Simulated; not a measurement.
## Computed properties of YGa

YGa:
```cif
data_Ga4Y4
_chemical_formula_sum 'Y4 Ga4'
_space_group_name_H-M_alt 'Cmcm'
_space_group_IT_number 63
_space_group_name_Hall '-C 2c 2'
_cell_length_a 4.33882
_cell_length_b 10.84443
_cell_length_c 4.06634
_cell_angle_alpha 90.000
_cell_angle_beta 90.000
_cell_angle_gamma 90.000
loop_
_atom_site_label
_atom_site_type_symbol
_atom_site_symmetry_multiplicity
_atom_site_Wyckoff_symbol
_atom_site_fract_x
_atom_site_fract_y
_atom_site_fract_z
_atom_site_occupancy
Y1 Y 4 c 0.00000 0.13854 0.75000 1
Ga1 Ga 4 c 0.00000 0.57486 0.25000 1
```
(The calculation used a cell of 4 atoms; values per cell refer to that cell.)

Space group Cmcm (No. 63); conventional cell a = 4.3388 Å, b = 10.8444 Å, c = 4.0663 Å, α = β = γ = 90.00°.

Method: r²SCAN in a plane-wave PAW code. Structure relaxed to zero pressure with the same functional. Other levels are named where they apply.

### Cell and energy

```json
{
 "volume_per_atom": "23.92 Å³",
 "density": "5.51 g/cm³",
 "Formation energy from the elements (no fitted shifts)": "-0.78 eV/atom"
}
```

### Electronic structure

```json
{
 "electronic_character": "metallic (no gap)",
 "Density of states at the Fermi level": "0.90 states/eV per atom (mean over ±0.08 eV)"
}
```

Measured values beside these (the calculation is for a static lattice, so differences also hold thermal and zero-point effects unless the basis says static lattice):

```tsv
quantity	measured	r²SCAN	basis and source
ΔH_f (eV/atom)	-0.74	-0.78	room temperature; 298 K; as given in Amanda Wang, Ryan Kingsbury, Matthew McDermott et al., Scientific Reports (2021), doi:10.1038/s41598-021-94550-5
```

The first step of the workflow began from a Materials Project structure, measured or hypothetical; the Crystallography Open Database files this formula in space group No. 63, but the cells were not matched. Whether it is the stable phase at ambient conditions was not checked. The r²SCAN relaxation kept the symmetry of its start; its stability against distortions is not shown here. The run is not spin-polarised. Axis ratios of metals converge slowly with the k-mesh, so a and c are less sure than the volume. The references are the lowest solids computed at this level, not always the standard phases. Spin–orbit coupling is left out wherever it is not named.

Potentials: the earlier of the program's two PAW sets. The files were generated under PBE; for other functionals the program regenerates the frozen cores, and for LDA and PBEsol the local potential too.
